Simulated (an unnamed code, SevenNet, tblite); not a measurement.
How well does each level of theory give the bulk modulus B0 of zinc-blende AlSb?

Reference value: 58.2 GPa (measured, temperature not stated, no zero-point or thermal correction; as tabulated in Toher et al. (2017), arXiv:1611.05714).

```csv
level (code),value (GPa),cell (Å³/atom)
GFN1-xTB (tblite),72.6,26.01
SevenNet-0,49.9,30.23
LDA (unnamed code),?,28.47
BLYP (unnamed code),?,31.50
PBE (unnamed code),49.3,30.15
RPBE (unnamed code),46.0,30.92
PBE-D3(BJ) (unnamed code),?,29.06
rVV10 (unnamed code),48.4,30.49
r²SCAN+SOC (unnamed code),?,29.46
B3LYP (VWN-RPA form) (unnamed code),50.1,30.37
r²SCAN0 (unnamed code),60.3,28.98
Hartree–Fock (unnamed code),60.3,30.44
```

Q: Some entries are withheld; supply them.

A: 
- LDA (unnamed code), value (GPa): 56.4
- BLYP (unnamed code), value (GPa): 42.2
- PBE-D3(BJ) (unnamed code), value (GPa): 54.3
- r²SCAN+SOC (unnamed code), value (GPa): 55.6

Differences against the reference: GFN1-xTB +25 %, SevenNet-0 -14.3 %, LDA -3.1 %, BLYP -27 %, PBE -15.3 %, RPBE -21 %, PBE-D3(BJ) -6.7 %, rVV10 -16.8 %, r²SCAN+SOC -4.5 %, B3LYP (VWN-RPA form) -13.9 %, r²SCAN0 +3.6 %, Hartree–Fock +3.6 %.

The reference's temperature isn't stated, so close values are not ranked against it. Off by more than 20 %, or 28 % on the side where a correction would as a rule narrow the miss (bounds picked here): BLYP (-27 %), RPBE (-21 %).

The measured value isn't corrected to a static lattice, so vibrations enter the comparison. A static lattice is as a rule stiffer than a warm one, by over a tenth in soft solids.  GFN1-xTB: the method was fitted mainly to molecules. GFN1-xTB: the run uses a supercell at the zone centre in place of a k mesh. Each level is taken at its own relaxed cell. Cutoffs and k meshes differ between the levels. The unnamed code's density-functional and Hartree–Fock values are scalar-relativistic unless marked +SOC, with PAW data made under PBE.

Machine-learned potentials (SevenNet-0) are trained on DFT data: a solid inside that data is no test of them.

Differences are worked out from the printed values.
